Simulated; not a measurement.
According to HSE06 in a plane-wave PAW code, SrVO$_{3}$ in the cubic perovskite structure (Pm-3m) relaxes to a = 3.825 Å. Sr has 12 nearest neighbours from 2.70 Å (cuboctahedral); V has 6 nearest neighbours from 1.91 Å (octahedral).

Electronic character: metallic (no gap). The magnetic state found is ferromagnetic, whereas real SrVO$_{3}$ is a paramagnetic metal.

The bulk modulus is 201 GPa. Bader charges are Sr +1.64, V +2.23, O -1.29 e.

Measured, for comparison: a (Å) 3.842 [temperature not stated; as given in Samuel D. Marks, Lin Lin, Peng Zuo et al., Physical Review Materials (2021), arXiv:2103.05797] against 3.825. The calculation is for a static lattice.

The cell was relaxed with HSE06 under the symmetry of its start. The final state is ferromagnetic, chosen from 3 collinear starts compared on coarse meshes with r²SCAN (ties went to the first, and starts can fall back to one state), not a proven ground state. Other orbital occupations within this spin state were not tried. The hybrid run found no gap, on a coarse k-mesh. Spin–orbit coupling is left out wherever it is not named.

Potentials: the later of the program's two PAW sets.
